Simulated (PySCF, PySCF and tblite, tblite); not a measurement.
# C4H6O: conformers and averaged spectra, part 2 of 3

PySCF and tblite. Atoms count from 0. The steps go on from the part before.

## Step 9: Couplings, conformer 1: B3LYP/pcJ-1

Job settings and geometry (Å):

```
{"job": {"xc": "B3LYP", "basis": "pcJ-1", "kind": "j"}, "charge": 0, "multiplicity": 1}
C      2.559160     0.086384    -0.187649
C      1.473702     0.351805    -0.655466
O      0.327803     0.641831    -1.176357
C     -0.795229     0.650118    -0.279079
C     -1.158064    -0.737043     0.189608
H      3.527147    -0.142443     0.212763
H     -0.560361     1.315561     0.568678
H     -1.606018     1.106917    -0.862789
H     -1.405522    -1.386711    -0.662777
H     -2.031685    -0.690485     0.856891
H     -0.325508    -1.193262     0.746292
```

The program printed:

```text
coarse grid: 9152 points
cycle   1  E = -231.0629941855  dE =  5.658e-01  |g| = 5.629e-01  |ddm| = 2.761e+00
cycle   2  E = -231.0345293417  dE =  2.846e-02  |g| = 6.782e-01  |ddm| = 8.908e-01
cycle   3  E = -231.1220651519  dE = -8.754e-02  |g| = 1.312e-01  |ddm| = 5.328e-01
cycle   4  E = -231.1250624680  dE = -2.997e-03  |g| = 6.691e-02  |ddm| = 1.286e-01
cycle   5  E = -231.1259978744  dE = -9.354e-04  |g| = 2.474e-02  |ddm| = 5.443e-02
cycle   6  E = -231.1261191893  dE = -1.213e-04  |g| = 4.451e-03  |ddm| = 1.764e-02
cycle   7  E = -231.1261232050  dE = -4.016e-06  |g| = 9.961e-04  |ddm| = 3.614e-03
final grid: 88272 points
cycle   8  E = -231.1785331358  dE = -1.068e-04  |g| = 6.118e-03  |ddm| = 1.412e-02
cycle   9  E = -231.1785272518  dE =  5.884e-06  |g| = 7.981e-03  |ddm| = 8.144e-03
cycle  10  E = -231.1785399540  dE = -1.270e-05  |g| = 1.414e-03  |ddm| = 5.210e-03
cycle  11  E = -231.1785401412  dE = -1.871e-07  |g| = 9.655e-04  |ddm| = 1.624e-03
cycle  12  E = -231.1785403489  dE = -2.077e-07  |g| = 2.607e-04  |ddm| = 7.318e-04
cycle  13  E = -231.1785403637  dE = -1.478e-08  |g| = 2.817e-05  |ddm| = 1.711e-04
cycle  14  E = -231.1785403638  dE = -1.650e-10  |g| = 8.970e-06  |ddm| = 3.125e-05
converged SCF energy = -231.1785403638

Indirect spin-spin couplings (Hz)
  i      j    bonds     total        FC       PSO       DSO        SD
  0 C    1 C    1    253.844   243.203    10.469     0.172         -
  0 C    2 O    2     -3.668    -3.815     0.047     0.099         -
  0 C    3 C    3      3.098     3.111     0.074    -0.088         -
  0 C    5 H    1    293.540   294.021    -0.945     0.464         -
  0 C    6 H    4     -0.182    -0.022     0.005    -0.165         -
  0 C    7 H    4      1.033     0.825     0.685    -0.477         -
  0 C    9 H    5      0.256     0.316     0.215    -0.275         -
  0 C   10 H    5      0.303     0.455    -0.240     0.088         -
  1 C    2 O    1     17.820    12.620     5.320    -0.120         -
  1 C    3 C    2     -4.497    -4.255    -0.202    -0.040         -
  1 C    4 C    3      0.347     0.329     0.016     0.001         -
  1 C    5 H    2     64.543    60.050     5.532    -1.040         -
  1 C    6 H    3      2.306     2.257    -0.000     0.050         -
  1 C    7 H    3     11.859    11.902     0.591    -0.635         -
  1 C    8 H    4     -0.175    -0.192     0.144    -0.126         -
  1 C    9 H    4     -0.447    -0.448     0.322    -0.321         -
  2 O    3 C    1     23.923    25.601    -1.553    -0.126         -
  2 O    4 C    2     -0.775    -0.982     0.202     0.005         -
  2 O    5 H    3      0.031     0.992    -1.274     0.313         -
  2 O    6 H    2     -2.119    -1.618    -0.608     0.107         -
  2 O    7 H    2    -15.515   -14.998    -0.536     0.019         -
  2 O    8 H    3     -1.020    -0.956    -0.060    -0.005         -
  2 O    9 H    3     -9.188    -9.319    -0.126     0.257         -
  2 O   10 H    3     -2.631    -2.498    -0.175     0.043         -
  3 C    4 C    1     39.921    40.674    -0.942     0.189         -
  3 C    5 H    4     -2.340    -2.315     0.305    -0.330         -
  3 C    6 H    1    150.946   150.174    -0.138     0.910         -
  3 C    7 H    1    154.423   153.671    -0.127     0.879         -
  3 C    8 H    2     -6.300    -6.148     0.012    -0.163         -
  3 C    9 H    2      2.586     2.559     0.166    -0.140         -
  3 C   10 H    2     -6.419    -6.287     0.013    -0.146         -
  4 C    6 H    2     -0.429    -0.311     0.114    -0.231         -
  4 C    7 H    2     -1.781    -1.648     0.120    -0.252         -
  4 C    8 H    1    135.940   134.197     1.120     0.623         -
  4 C    9 H    1    130.798   128.929     1.277     0.592         -
  4 C   10 H    1    136.403   134.689     1.073     0.642         -
  5 H    6 H    5     -0.237    -0.093     0.721    -0.865         -
  6 H    7 H    2    -12.369   -12.392     2.214    -2.191         -
  6 H    8 H    3     16.105    16.243     2.752    -2.890         -
  6 H    9 H    3      2.034     2.116     0.428    -0.510         -
  6 H   10 H    3      5.219     5.320     0.403    -0.504         -
  7 H    8 H    3      5.593     5.697     0.437    -0.541         -
  7 H    9 H    3      2.063     2.158     0.554    -0.650         -
  7 H   10 H    3     16.425    16.570     2.759    -2.904         -
  8 H    9 H    2    -14.887   -14.963     2.716    -2.639         -
  8 H   10 H    2    -12.759   -12.851     2.567    -2.475         -
  9 H   10 H    2    -15.451   -15.538     2.639    -2.552         -
```

Run time: 15 s. Hardware: 1 thread of Intel Xeon Platinum 8559C, shared host; peak memory 0.84 GiB.

This run: HOMO -6.70 eV, LUMO 0.99 eV; dipole 2.26 D.

## Step 10: Couplings, conformer 2: B3LYP/pcJ-1

Job settings and geometry (Å):

```
{"job": {"xc": "B3LYP", "basis": "pcJ-1", "kind": "j"}, "charge": 0, "multiplicity": 1}
C      2.945528     0.219729     0.253733
C      1.807394     0.330115    -0.144996
O      0.600699     0.465774    -0.583096
C     -0.374382    -0.445662    -0.054921
C     -1.701689    -0.122791    -0.685453
H      3.957422     0.135007     0.599084
H     -0.051743    -1.475780    -0.281854
H     -0.403324    -0.331850     1.041722
H     -1.654800    -0.241777    -1.777760
H     -1.996166     0.913174    -0.461068
H     -2.477572    -0.797459    -0.294493
```

The program printed:

```text
coarse grid: 9152 points
cycle   1  E = -231.0631855530  dE =  5.706e-01  |g| = 5.656e-01  |ddm| = 2.764e+00
cycle   2  E = -231.0294295034  dE =  3.376e-02  |g| = 6.983e-01  |ddm| = 9.747e-01
cycle   3  E = -231.1227955416  dE = -9.337e-02  |g| = 1.315e-01  |ddm| = 5.976e-01
cycle   4  E = -231.1258481239  dE = -3.053e-03  |g| = 6.566e-02  |ddm| = 1.295e-01
cycle   5  E = -231.1267369190  dE = -8.888e-04  |g| = 2.595e-02  |ddm| = 5.615e-02
cycle   6  E = -231.1268733224  dE = -1.364e-04  |g| = 3.753e-03  |ddm| = 1.856e-02
cycle   7  E = -231.1268760939  dE = -2.771e-06  |g| = 1.052e-03  |ddm| = 2.883e-03
final grid: 88272 points
cycle   8  E = -231.1790625112  dE = -1.063e-04  |g| = 6.215e-03  |ddm| = 1.435e-02
cycle   9  E = -231.1790571651  dE =  5.346e-06  |g| = 7.901e-03  |ddm| = 8.343e-03
cycle  10  E = -231.1790696605  dE = -1.250e-05  |g| = 1.300e-03  |ddm| = 5.257e-03
cycle  11  E = -231.1790697792  dE = -1.187e-07  |g| = 9.652e-04  |ddm| = 1.598e-03
cycle  12  E = -231.1790699879  dE = -2.087e-07  |g| = 2.410e-04  |ddm| = 7.438e-04
cycle  13  E = -231.1790700007  dE = -1.286e-08  |g| = 3.048e-05  |ddm| = 1.666e-04
cycle  14  E = -231.1790700009  dE = -1.843e-10  |g| = 9.445e-06  |ddm| = 3.111e-05
converged SCF energy = -231.1790700009

Indirect spin-spin couplings (Hz)
  i      j    bonds     total        FC       PSO       DSO        SD
  0 C    1 C    1    254.746   244.045    10.534     0.167         -
  0 C    2 O    2     -3.881    -4.045     0.063     0.100         -
  0 C    3 C    3      3.292     3.309     0.068    -0.085         -
  0 C    4 C    4      0.247     0.171     0.156    -0.080         -
  0 C    5 H    1    293.837   294.313    -0.931     0.455         -
  0 C    8 H    5      0.158     0.067     0.360    -0.269         -
  0 C    9 H    5      0.167     0.074     0.362    -0.269         -
  0 C   10 H    5      0.682     0.639     0.321    -0.278         -
  1 C    2 O    1     16.728    11.590     5.256    -0.118         -
  1 C    3 C    2     -4.189    -3.965    -0.182    -0.042         -
  1 C    4 C    3      6.398     6.407     0.091    -0.100         -
  1 C    5 H    2     64.564    60.068     5.546    -1.050         -
  1 C    6 H    3      1.004     0.992     0.003     0.008         -
  1 C    7 H    3      1.004     0.992     0.003     0.008         -
  1 C    8 H    4     -0.284    -0.284     0.315    -0.315         -
  1 C    9 H    4     -0.262    -0.262     0.315    -0.315         -
  1 C   10 H    4      2.706     2.704     0.373    -0.371         -
  2 O    3 C    1     23.223    24.880    -1.530    -0.127         -
  2 O    4 C    2    -10.001   -10.073     0.083    -0.011         -
  2 O    5 H    3     -0.067     0.882    -1.262     0.313         -
  2 O    6 H    2     -2.883    -2.372    -0.616     0.105         -
  2 O    7 H    2     -2.877    -2.368    -0.614     0.105         -
  2 O    8 H    3     -2.490    -2.400    -0.042    -0.048         -
  2 O    9 H    3     -2.718    -2.627    -0.039    -0.052         -
  2 O   10 H    3    -18.474   -18.497    -0.220     0.242         -
  3 C    4 C    1     41.788    42.482    -0.879     0.185         -
  3 C    5 H    4     -2.435    -2.402     0.282    -0.315         -
  3 C    6 H    1    152.040   151.268    -0.139     0.911         -
  3 C    7 H    1    152.049   151.277    -0.139     0.911         -
  3 C    8 H    2     -6.612    -6.477     0.039    -0.174         -
  3 C    9 H    2     -6.691    -6.560     0.041    -0.171         -
  3 C   10 H    2      2.910     2.888     0.170    -0.148         -
  4 C    6 H    2     -1.954    -1.843     0.138    -0.249         -
  4 C    7 H    2     -1.958    -1.846     0.137    -0.249         -
  4 C    8 H    1    136.270   134.556     1.105     0.609         -
  4 C    9 H    1    136.038   134.323     1.106     0.610         -
  4 C   10 H    1    130.954   129.109     1.267     0.577         -
  5 H    6 H    5     -0.275    -0.137     0.740    -0.878         -
  5 H    7 H    5     -0.275    -0.137     0.738    -0.877         -
  6 H    7 H    2    -10.415   -10.473     2.134    -2.076         -
  6 H    8 H    3      5.689     5.798     0.438    -0.546         -
  6 H    9 H    3     16.423    16.558     2.788    -2.923         -
  6 H   10 H    3      2.014     2.104     0.508    -0.598         -
  7 H    8 H    3     16.481    16.616     2.788    -2.922         -
  7 H    9 H    3      5.474     5.583     0.455    -0.565         -
  7 H   10 H    3      2.191     2.280     0.477    -0.567         -
  8 H    9 H    2    -12.812   -12.900     2.660    -2.573         -
  8 H   10 H    2    -14.926   -14.995     2.745    -2.677         -
  9 H   10 H    2    -15.006   -15.074     2.739    -2.671         -
```

It took 15 s on 1 thread of Intel Xeon Platinum 8559C, shared host; peak memory 0.79 GiB.

In short: HOMO -6.71 eV, LUMO 1.06 eV; dipole 2.22 D.

## Step 11: Boltzmann average: properties at PBE0/pcSseg-1 in chloroform

Job settings and geometry (Å):

```
{"job": {"study": "conf", "smiles": "C#COCC", "search": {"seed": 1163, "n_embed": 90, "ff_keep": 14, "window": 3.0, "nmax": 8, "temps": [180, 230, 298.15, 330, 400], "t_ref": 298.15, "order": 0.002, "geom": true}, "level": {"nmr": {"xc": "PBE0", "basis": "pcSseg-1", "solvent": "chloroform"}, "sp": {"xc": "CAM-B3LYP", "basis": "def2-TZVP", "solvent": "chloroform"}, "j": {"xc": "B3LYP", "basis": "pcJ-1", "top": 4}}, "kind": "conf"}, "charge": 0, "multiplicity": 1}
C      2.945528     0.219729     0.253733
C      1.807394     0.330115    -0.144996
O      0.600699     0.465774    -0.583096
C     -0.374382    -0.445662    -0.054921
C     -1.701689    -0.122791    -0.685453
H      3.957422     0.135007     0.599084
H     -0.051743    -1.475780    -0.281854
H     -0.403324    -0.331850     1.041722
H     -1.654800    -0.241777    -1.777760
H     -1.996166     0.913174    -0.461068
H     -2.477572    -0.797459    -0.294493
```

The program printed:

```text
conformer  sym    E(xTB)   E(DFT)   G(298.15 K)  weight  dipole/D
    1     C1      0.000    0.263    0.061   0.4745    2.570
    2     Cs      0.956    0.000    0.000   0.5255    2.528

mean shielding (ppm) by class
class atoms           180 K      230 K   298.15 K      330 K      400 K
  0 C  0            156.381     156.25    156.137    156.099    156.036
  1 C  1             90.841     90.909     90.967     90.986     91.019
  2 O  2            278.072    277.831    277.622    277.552    277.435
  3 C  3            109.962    110.051    110.127    110.153    110.196
  4 C  4            168.977    169.087    169.182    169.214    169.267
  5 H  5             29.625     29.625     29.625     29.625     29.624
  6 H  6,7           27.315     27.318     27.322     27.323     27.325
  7 H  8,9,10        29.902     29.896     29.891     29.889     29.886
```

Run time: 65 s. Hardware: 1 thread of Intel Xeon Platinum 8559C, shared host. 

The search (ETKDG and KDG, MMFF94s, GFN2-xTB) embedded 90 structures, kept 2 distinct ones after the force field and 2 after xTB; 2 were carried on (window 3.0 kcal/mol at the search's own energies). Energies: CAM-B3LYP/def2-TZVP in chloroform with D3(BJ).

The conformers at 298 K:

```
no.  group  mirror pair  ΔE xTB  ΔE DFT    ΔG  weight (%)  μ (D)  C1–O2–C3–C4 (°)      A, B, C (GHz)
  1     C1          yes    0.00    0.26  0.06        47.4   2.57              -70  12.21, 3.35, 2.86
  2     Cs           no    0.96    0.00  0.00        52.6   2.53              180  31.35, 2.48, 2.37
```

Energies in kcal/mol. ΔG holds xTB vibrations and rotation, symmetry numbers and mirror pairs.

Weights (%) by temperature:

```
no.  180 K  230 K  298 K  330 K  400 K
  2   64.0   57.9   52.6   50.8   47.8
  1   36.0   42.1   47.4   49.2   52.2
```

How the weights hang on the way they are made:

```
                      scheme    2   1  mean μ (D)
             DFT free energy   53  47        2.55
DFT energy, symmetry counted   44  56        2.55
            DFT energy alone   61  39        2.54
xTB energy, symmetry counted    9  91        2.57
             xTB free energy   12  88        2.56
       lowest conformer only  100   0        2.53
               equal weights   50  50        2.55
```

Shifts against references run at the same level (¹⁷O H2O 341.0, ¹³C TMS 185.2, ¹H TMS 31.25 ppm of shielding), by class of atoms, at 298 K:

```
      atoms                           environment  no. 2  no. 1  average  measured
         C1                         alkyne carbon   94.7   93.6     94.2      90.9
         C3                   sp3 CH2 bonded to O   75.7   74.3     75.0         –
         C0                terminal alkyne carbon   28.0   30.1     29.0      26.5
         C4                         methyl carbon   16.8   15.0     16.0         –
     H6, H7    hydrogen on an sp3 CH2 bonded to O   3.95   3.89     3.93         –
         H5  hydrogen on a terminal alkyne carbon   1.62   1.62     1.62         –
H8, H9, H10           hydrogen on a methyl carbon   1.31   1.41     1.36         –
         O2                          ether oxygen   61.5   65.4     63.3         –
```

Measured: solution, not stated per compound (mostly CDCl3 or CCl4); Pretsch, Buehlmann, Badertscher, Structure Determination of Organic Compounds, 4th ed. (2009).

Couplings (Hz, B3LYP/pcJ-1; one pair named for each class), from conformers that hold 100 % of the weight:

```
 pair  bonds  no. 2  no. 1  average
C0–H5      1  293.8  293.5    293.7
C0–C1      1  254.8  253.8    254.3
C3–H6      1  152.0  152.7    152.3
C4–H8      1  134.4  134.4    134.4
C3–C4      1   41.8   39.9     40.9
O2–C3      1   23.2   23.9     23.6
C1–O2      1   16.7   17.8     17.2
C1–H5      2   64.6   64.5     64.5
H8–H9      2  -14.2  -14.4    -14.3
H6–H7      2  -10.4  -12.4    -11.3
O2–H6      2   -2.9   -8.8     -5.7
O2–C4      2  -10.0   -0.8     -5.6
C0–O2      2   -3.9   -3.7     -3.8
C3–H8      2   -3.5   -3.4     -3.4
C4–H6      2   -2.0   -1.1     -1.6
H6–H8      3    8.1    7.9      8.0
O2–H8      3   -7.9   -4.3     -6.2
C1–H6      3    1.0    7.1      3.9
C3–H5      4   -2.4   -2.3     -2.4
```

Effective distances for nuclear Overhauser effects, ⟨r⁻⁶⟩^(−1/6) over all pairs of two classes (Å): H6···H8 2.63.

[end of part 2 of 3]
